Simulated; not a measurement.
# CH2Mg (singlet): the correlation ladder, 6-31G, part 2 of 2

Gaussian basis; 6-31G, core rule «outside noble gas», up to 6 orbitals frozen. Earlier steps stand in the parts before.

## Step 9: CISDTQ

Input file in.yaml:

```yaml
crystal:
  periodic: [false, false, false]
  atoms:
    - {symbol: C, position_ang: [0.000000, 0.000000, 1.155397]}
    - {symbol: Mg, position_ang: [0.000000, 0.000000, -0.851568]}
    - {symbol: H, position_ang: [0.000000, 0.000000, 2.244181]}
    - {symbol: H, position_ang: [0.000000, 0.000000, -2.548010]}
basis:
  gaussian: {orbitals: 6-31G}
correlation: {active_space: {ras: {orbitals: [4, 0, 16], electrons: 8, max_holes: 4, max_particles: 4}, fixed_orbitals: true}}
```

On the command line:

```bash
dft run in.yaml --threads 1 --pin off --events-out ev --progress --plain --max-ram 2393MiB
```

What it wrote:

```text
Functional definition: HF
  name "HF"
  cite "Fock, Z. Phys. 61, 126 (1930) doi:10.1007/BF01340294"
  parent pbe
  exchange = exact_x
  correlation = 0
323 factors; integrals over basis functions are off by at most 2.6e-4 eV
mean field evaluation 1: about -6487.2177 eV, gradient 1.1e1 eV
mean field evaluation 2: about -6487.2328 eV, gradient 1.1e1 eV
mean field evaluation 4: about -6487.8714 eV, gradient 1.1e0 eV
mean field evaluation 8: about -6487.8783 eV, gradient 2.7e-4 eV
mean field evaluation 16: about -6487.8783 eV, gradient 3.6e-5 eV
mean field evaluation 32: about -6487.8757 eV, gradient 5.3e-1 eV
mean field -6487.87832363 eV, -238.4251307514 hartree, gradient 9.8e-7 eV, S^2 0.000000; 3 other end points of the search recorded, 0 dependent functions left out
reference -6487.87832363 eV, -238.4251307514 hartree; 10, 10 occupied and 16, 16 virtual orbitals, 323 factors
state -6491.00858644 eV, -238.5401657881 hartree
Total energy: -6491.00858644 eV, -238.5401657881 hartree
```

It took 7.5 s on 1 thread of Intel Xeon at 2.50GHz, shared host.

From the report: 235,415 determinants.

## Step 10: CCSDTQ on RHF

Edit in.yaml of step 9 so:

```diff
@@ -9,2 +9,3 @@
   gaussian: {orbitals: 6-31G}
-correlation: {active_space: {ras: {orbitals: [4, 0, 16], electrons: 8, max_holes: 4, max_particles: 4}, fixed_orbitals: true}}
+magnetization: {spin_polarized: false}
+correlation: {method: ccsdtq, electrons: outside_noble_gas}
```

Launched as before.

What it wrote (excerpt; [...] marks lines left out):

```text
Functional definition: HF
  name "HF"
  cite "Fock, Z. Phys. 61, 126 (1930) doi:10.1007/BF01340294"
  parent pbe
[...]
548 factors; integrals over basis functions are off by at most 2.1e-7 eV
[...]
mean field -6487.87849803 eV, -238.4251371605 hartree, gradient 9.9e-7 eV, S^2 0.000000; 3 other end points of the search recorded, 0 dependent functions left out; unrestricted orbitals would lower it
[...]
unrestricted determinant -6489.19586599 eV, -238.4735495402 hartree, S^2 1.0000
6 core orbitals not correlated: weight in the atoms' cores, before any rotation towards them, 1.000 or more for the frozen orbitals, at most 0.000 for the correlated occupied ones
reference -6487.87849803 eV, -238.4251371605 hartree; 4, 4 occupied and 16, 16 virtual orbitals, 548 factors
second order -2.18892640 eV of doubles, -0.00000000 eV of singles
cycle   1  -2.59565035 eV  change   -4.1e-1 eV  update   7.2e-2
[...]
cycle  26  -3.17203535 eV  change   -3.0e-7 eV  update   4.1e-7
WARN: these amplitudes may be one of several solutions (largest doubles amplitude 0.60, level shift 0.00 eV)
Total energy: -6491.05053337 eV, -238.5417073094 hartree
```

Run time: 33 s. Hardware: 1 thread of Intel Xeon at 2.50GHz, shared host.

From the report: correlation -3.1720 eV; T1 0.018; largest double amplitude 0.60. The report flags that the cluster equations may have other roots.

## Step 11: CASSCF and MRCISD+Q, 8 electrons in 10 orbitals

Edit in.yaml of step 10 so:

```diff
@@ -9,3 +9,2 @@
   gaussian: {orbitals: 6-31G}
-magnetization: {spin_polarized: false}
-correlation: {method: ccsdtq, electrons: outside_noble_gas}
+correlation: {method: fic_mrcisd_q, electrons: outside_noble_gas, active_space: {window: {electrons: 8, orbitals: 10}, shells: [{species: C, l: s, shell: 2}, {species: C, l: p, shell: 2}, {species: H, l: s, shell: 1}, {species: Mg, l: s, shell: 3}, {species: Mg, l: p, shell: 3}]}}
```

Launched as before.

What it wrote (excerpt; [...] marks lines left out):

```text
Functional definition: HF
  name "HF"
  cite "Fock, Z. Phys. 61, 126 (1930) doi:10.1007/BF01340294"
  parent pbe
[...]
548 factors; integrals over basis functions are off by at most 2.1e-7 eV
[...]
mean field -6487.87849803 eV, -238.4251371605 hartree, gradient 9.9e-7 eV, S^2 0.000000; 3 other end points of the search recorded, 0 dependent functions left out; unrestricted orbitals would lower it
reference -6487.87849803 eV, -238.4251371605 hartree; 10, 10 occupied and 16, 16 virtual orbitals, 548 factors
state -6490.62095912 eV, -238.5259207467 hartree
contracted CI cycle   1: correlation 0.00000000 eV, 0.0000000000 hartree, residual 4.45e0 eV
contracted CI cycle   2: correlation -0.38334162 eV, -0.0140875448 hartree, residual 1.12e0 eV
contracted CI cycle   3: correlation -0.40991748 eV, -0.0150641895 hartree, residual 2.64e-1 eV
[...]
contracted CI cycle   8: correlation -0.41148657 eV, -0.0151218524 hartree, residual 6.73e-4 eV
contracted CI cycle   1: correlation 0.00000000 eV, 0.0000000000 hartree, residual 4.45e0 eV
contracted CI cycle   2: correlation -0.38334162 eV, -0.0140875448 hartree, residual 1.12e0 eV
contracted CI cycle   3: correlation -0.40991748 eV, -0.0150641895 hartree, residual 2.64e-1 eV
contracted CI cycle   4: correlation -0.41135087 eV, -0.0151168657 hartree, residual 7.84e-2 eV
contracted CI cycle   5: correlation -0.41147481 eV, -0.0151214205 hartree, residual 2.27e-2 eV
contracted CI cycle   6: correlation -0.41148558 eV, -0.0151218162 hartree, residual 6.81e-3 eV
contracted CI cycle   7: correlation -0.41148648 eV, -0.0151218493 hartree, residual 2.06e-3 eV
contracted CI cycle   8: correlation -0.41148657 eV, -0.0151218524 hartree, residual 6.73e-4 eV
state -6490.62095912 eV, -238.5259207467 hartree; corrected -6491.03686685 eV, -238.5412050738 hartree
Total energy: -6491.03686685 eV, -238.5412050738 hartree
Checks for a lower state left out: starts, orbital_swaps
```

Wall time 36 s (1 thread of Intel Xeon at 2.50GHz, shared host); peak memory 0.52 GiB.

From the report: 10,928 determinants; active occupations 1.98, 1.98, 1.97, 0.99, 0.99, 0.04, 0.02, 0.02, 0.02, 0.02.

## Step 12: CASSCF and NEVPT2, 8 electrons in 10 orbitals

Input file in.yaml:

```yaml
crystal:
  periodic: [false, false, false]
  atoms:
    - {symbol: C, position_ang: [0.000000, 0.000000, 1.155397]}
    - {symbol: Mg, position_ang: [0.000000, 0.000000, -0.851568]}
    - {symbol: H, position_ang: [0.000000, 0.000000, 2.244181]}
    - {symbol: H, position_ang: [0.000000, 0.000000, -2.548010]}
basis:
  gaussian: {orbitals: 6-31G}
correlation: {method: sc_nevpt2, electrons: outside_noble_gas, active_space: {window: {electrons: 8, orbitals: 10}, shells: [{species: C, l: s, shell: 2}, {species: C, l: p, shell: 2}, {species: H, l: s, shell: 1}, {species: Mg, l: s, shell: 3}, {species: Mg, l: p, shell: 3}]}}
```

Same command.

What it wrote:

```text
Functional definition: HF
  name "HF"
  cite "Fock, Z. Phys. 61, 126 (1930) doi:10.1007/BF01340294"
  parent pbe
  exchange = exact_x
  correlation = 0
548 factors; integrals over basis functions are off by at most 2.1e-7 eV
mean field evaluation 1: about -6487.2176 eV, gradient 1.1e1 eV
mean field evaluation 2: about -6487.2330 eV, gradient 1.1e1 eV
mean field evaluation 4: about -6487.8716 eV, gradient 1.1e0 eV
mean field evaluation 8: about -6487.8785 eV, gradient 2.7e-4 eV
mean field evaluation 16: about -6487.8785 eV, gradient 3.6e-5 eV
mean field evaluation 32: about -6487.8759 eV, gradient 5.3e-1 eV
mean field -6487.87849803 eV, -238.4251371605 hartree, gradient 9.9e-7 eV, S^2 0.000000; 3 other end points of the search recorded, 0 dependent functions left out; unrestricted orbitals would lower it
reference -6487.87849803 eV, -238.4251371605 hartree; 10, 10 occupied and 16, 16 virtual orbitals, 548 factors
state -6490.62095912 eV, -238.5259207467 hartree
state -6490.62095912 eV, -238.5259207467 hartree; corrected -6490.90053281 eV, -238.5361948902 hartree
Total energy: -6490.90053281 eV, -238.5361948902 hartree
Checks for a lower state left out: starts, orbital_swaps
```

It took 21 s on 1 thread of Intel Xeon at 2.50GHz, shared host.

From the report: 10,928 determinants; active occupations 1.98, 1.98, 1.97, 0.99, 0.99, 0.04, 0.02, 0.02, 0.02, 0.02.

## Step 13: Full CI

Input file in.yaml:

```yaml
crystal:
  periodic: [false, false, false]
  atoms:
    - {symbol: C, position_ang: [0.000000, 0.000000, 1.155397]}
    - {symbol: Mg, position_ang: [0.000000, 0.000000, -0.851568]}
    - {symbol: H, position_ang: [0.000000, 0.000000, 2.244181]}
    - {symbol: H, position_ang: [0.000000, 0.000000, -2.548010]}
basis:
  gaussian: {orbitals: 6-31G}
correlation: {method: fci, electrons: outside_noble_gas}
```

Same command.

What it wrote (excerpt; [...] marks lines left out):

```text
Functional definition: HF
  name "HF"
  cite "Fock, Z. Phys. 61, 126 (1930) doi:10.1007/BF01340294"
  parent pbe
[...]
548 factors; integrals over basis functions are off by at most 2.1e-7 eV
[...]
mean field -6487.87849803 eV, -238.4251371605 hartree, gradient 9.9e-7 eV, S^2 0.000000; 3 other end points of the search recorded, 0 dependent functions left out; unrestricted orbitals would lower it
unrestricted determinant -6489.19586599 eV, -238.4735495402 hartree, S^2 1.0000
6 core orbitals not correlated: weight in the atoms' cores, before any rotation towards them, 1.000 or more for the frozen orbitals, at most 0.000 for the correlated occupied ones
reference -6487.87849803 eV, -238.4251371605 hartree; 4, 4 occupied and 16, 16 virtual orbitals, 548 factors
state -6491.05171023 eV, -238.5417505581 hartree
Total energy: -6491.05171023 eV, -238.5417505581 hartree
```

It took 1.7 min on 1 thread of Intel Xeon at 2.50GHz, shared host; peak memory 0.65 GiB.

From the report: 5,896,681 determinants, symmetry A1.

## Step 14: How many determinants matter

Natural occupations of the FCI state about the gap (report; correlated orbitals 1 to 10): 1.976, 1.966, 1.957, 0.983, 0.983, 0.041, 0.022, 0.019, 0.019, 0.017. The count of effectively unpaired electrons, Σ n²(2 − n)², is 2.03; a single determinant of this spin has 0.

## Step 15: All levels against the top one

The yardstick is full CI for this spin, exact in this basis with these frozen cores. Rows without a time come out of other runs: HF, MP2 and CCSD of CCSD(T), CCSDT of CCSDT(Q), CASSCF and MRCISD of the multireference runs.

Differences are taken before rounding.

```csv
method,energy from the lowest RHF (meV),from FCI (meV),time
RHF,0.0,+3173.4,
RMP2,-2188.9,+984.5,
CISD,-2717.2,+456.2,2 s
RCCSD,-2912.0,+261.4,
RCCSD(T),-3024.1,+149.3,2 s
BCCD(T),-3024.0,+149.4,3.7 s
RCCSDT,-3151.8,+21.6,
CISDTQ,-3130.3,+43.1,7.5 s
RCCSDT(Q),-3179.1,-5.7,5.5 s
RCCSDTQ,-3172.2,+1.2,33 s
CASSCF valence,-2742.6,+430.8,
NEVPT2 valence,-3022.2,+151.2,21 s
MRCISD valence,-3154.1,+19.3,
MRCISD+Q valence,-3158.5,+14.8,36 s
FCI,-3173.4,0,1.7 min
```

Among the levels timed on like hardware and quicker than the yardstick, those that no quicker one beats, quickest first: CISD (2 s, +456.2 meV); RCCSD(T) (2 s, +149.3 meV); RCCSDT(Q) (5.5 s, -5.7 meV); RCCSDTQ (33 s, +1.2 meV).

Left out of the table: UHF, UMP2, UCCSD, UCCSD(T), UCCSDT, UCCSDT(Q) (another determinant or state than the rows shown).

The program flags RCCSDT(Q), RCCSDTQ as in doubt (see the logs), so those rows may rest on another solution; read them beside their warnings.

## Step 16: What came out

What follows sums up all 2 parts.

| quantity | value |
| --- | --- |
| FCI below the RHF energy | -3.1734 eV |
| RMP2 from FCI | +984.5 meV |
| RCCSD from FCI | +261.4 meV |
| RCCSD(T) from FCI | +149.3 meV |
| RCCSDT(Q) from FCI | -5.7 meV |
| NEVPT2 valence from FCI | +151.2 meV |
| MRCISD+Q valence from FCI | +14.8 meV |
| levels within 1 kcal/mol (43 meV) | RCCSDT, CISDTQ, RCCSDT(Q), RCCSDTQ, MRCISD valence, MRCISD+Q valence |
| T1 diagnostic | 0.020 |
| effectively unpaired electrons | 2.03 |

RCCSD(T) misses by +149.3 meV, 4.7 % of the correlation energy. RCCSDT(Q) falls below full CI, which methods that aren't variational can do. With 2.0 effectively unpaired electrons against 0 the state is strongly multireference. Of the multireference levels listed MRCISD+Q valence comes nearest in total energy (+14.8 meV), which doesn't show that its space is the better one. These misses are within one basis, not against nature.

RCCSDTQ reaches 1.2 meV from the reference in 33 s, where FCI took 1.7 min; the quickest level in the cost chart, CISD, takes 2 s and misses by 456.2 meV.
